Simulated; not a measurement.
**CH4O2: one species, many methods**

Aim: compute CH4O2 with functionals from several rungs and with coupled cluster, and see how far each lands from CCSD(T) at the basis-set limit for the atomisation energy.

Program: an electronic-structure code, Gaussian basis. Level of theory: functionals in def2-TZVPP, the program's frozen cores in correlated methods. These are calculated values, not measurements.

Plan: LDA (SPW92), PBE-D4, revPBE-D4, BLYP-D4, r2SCAN-D4, B97M-V, PBE0-D4, B3LYP-D4, r2SCANh-D4, r2SCAN0-D4, HSE06-D4, BHLYP-D4, CAM-B3LYP-D4, LC-ωPBE, ωB97X-V, ωB97M-V, B2PLYP, PBE-QIDH; CCSD(T)/def2-SVP; CCSD(T)/def2-TZVPP; MP2/def2-QZVPP; extrapolation to the limit; RPA on PBE.

1 further run of the same task is left out (it didn't finish).

## (1) The geometry

An earlier PBE0-D4 in a triple-zeta def2 set relaxation fixed the geometry.

SMILES `OCO`, 7 atoms, charge 0, spin multiplicity 1.

Atoms are counted from 1 here; the program's logs count them from 0.

Bond lengths: O1–C2 1.397 Å, O1–H4 0.960 Å, C2–O3 1.397 Å, C2–H5 1.100 Å, C2–H6 1.090 Å, O3–H7 0.960 Å. Angles: C2–O1–H4 109.5°, O1–C2–O3 114.1°, O1–C2–H5 110.6°, O1–C2–H6 105.9°, O3–C2–H5 110.6°, O3–C2–H6 106.0°, H5–C2–H6 109.4°, C2–O3–H7 109.5°.

## (2) LDA

This LDA is Slater exchange with PW92 correlation.

in.yaml reads:

```yaml
crystal:
  periodic: [false, false, false]
  atoms:
    - {symbol: O, position_ang: [-1.172459, -0.449734, -0.119997]}
    - {symbol: C, position_ang: [-0.047903, 0.253231, 0.319321]}
    - {symbol: O, position_ang: [1.130674, -0.497045, 0.314160]}
    - {symbol: H, position_ang: [-1.161552, -0.504445, -1.078847]}
    - {symbol: H, position_ang: [0.080592, 1.178615, -0.260660]}
    - {symbol: H, position_ang: [-0.239748, 0.503169, 1.362380]}
    - {symbol: H, position_ang: [1.471596, -0.551892, -0.582058]}
basis:
  gaussian: {orbitals: def2-TZVPP}
hamiltonian: {xc: lda}
output: {orbitals: {seedname: orbitals}}
```

On the command line:

```sh
> dft run in.yaml --threads 4 --pin off --events-out ev --progress --plain --max-ram 10444MiB
```

The runs that follow: PBE-D4 (GGA); revPBE-D4 (GGA); BLYP-D4 (GGA); r2SCAN-D4 (meta-GGA); B97M-V (meta-GGA); B3LYP-D4 (hybrid); r2SCANh-D4 (hybrid); r2SCAN0-D4 (hybrid); HSE06-D4 (hybrid); BHLYP-D4 (hybrid); CAM-B3LYP-D4 (range-separated); LC-ωPBE (range-separated); ωB97X-V (range-separated); ωB97M-V (range-separated); B2PLYP (double hybrid); PBE-QIDH (double hybrid); CCSD(T) in def2-SVP; CCSD(T) in def2-TZVPP; MP2 in def2-QZVPP; RPA on PBE orbitals.

Q: Predict the results of all the runs planned. Wanted: atomisation energy, CCSD(T)/CBS; farthest beyond LDA; mean size of error, GGA; mean size of error, meta-GGA; mean size of error, hybrid; mean size of error, range-separated; mean size of error, double hybrid; gap, smallest and largest; T1 diagnostic.

The runs gave:

| quantity | value |
| --- | --- |
| atomisation energy, CCSD(T)/CBS | 26.869 eV |
| functionals within 0.134 eV (0.5 %) | BLYP-D4, r2SCAN-D4, CAM-B3LYP-D4, ωB97X-V, ωB97M-V |
| farthest beyond LDA | BHLYP-D4 (-1.356 eV) |
| mean size of error, GGA | 0.286 eV |
| mean size of error, meta-GGA | 0.185 eV |
| mean size of error, hybrid | 0.503 eV |
| mean size of error, range-separated | 0.085 eV |
| mean size of error, double hybrid | 0.424 eV |
| gap, smallest and largest | 6.29 eV (BLYP-D4), 14.07 eV (LC-ωPBE) |
| T1 diagnostic | 0.0108 |
| triples share of the correlation energy | 3.4 % |

What this shows: The LDA atomisation energy is off by 4.512 eV (17 %): it overbinds. PBE-D4 is off by +0.595 eV. Double hybrids carry the basis error of their MP2 part in triple zeta, and no dispersion term here, so their miss is partly the set-up's. By mean error the best rung here is range-separated (0.085 eV) and the worst beyond LDA is hybrid (0.503 eV). The mean of the hybrids holds BHLYP, with half exact exchange. Misses under about 0.134 eV are within the doubt on the reference itself, which lacks core-valence correlation, relativity and higher excitations. Hartree-Fock recovers 68 % of the binding; the rest is correlation. CCSD(T) in def2-SVP is off by -1.715 eV, more than most functionals: a good method in a small basis is no reference. Orbital gaps span 6.3 to 14.1 eV; exact exchange widens them. Against the measured enthalpy of formation, CCSD(T)/CBS is off by +0.075 eV and PBE-D4 by -0.520 eV. Left out at every level are anharmonicity, which would lower the calculated values a little, and the spin-orbit lowering of the O, C atoms, which would raise them a little; core-valence correlation, missing in the reference, would lower it.

**Sources of the measured values.**

From Active Thermochemical Tables 1.112, for the gas of CH4O2 at 298.15 K: enthalpy of formation -392.59 ± 0.96 kJ/mol.

Time and hardware: 23 of the runs behind this (inputs of 7 atoms) took 0.4 to 22 s of wall time each (median 1.2 s), on 4 threads of Arm Neoverse V1. For example: CCSD(T)/def2-SVP single point, 0.6 s; PBE0-D4/def2-TZVPP single point, 0.75 s; CAM-B3LYP-D4/def2-TZVPP single point, 0.95 s; r2SCANh-D4/def2-TZVPP single point, 1.4 s; wB97M-V/def2-TZVPP single point, 3 s; PBE0-D4/def2-TZVP vibrational analysis, 22 s. This isn't a like-for-like benchmark. The hosts were shared with other jobs. The program was a development build.
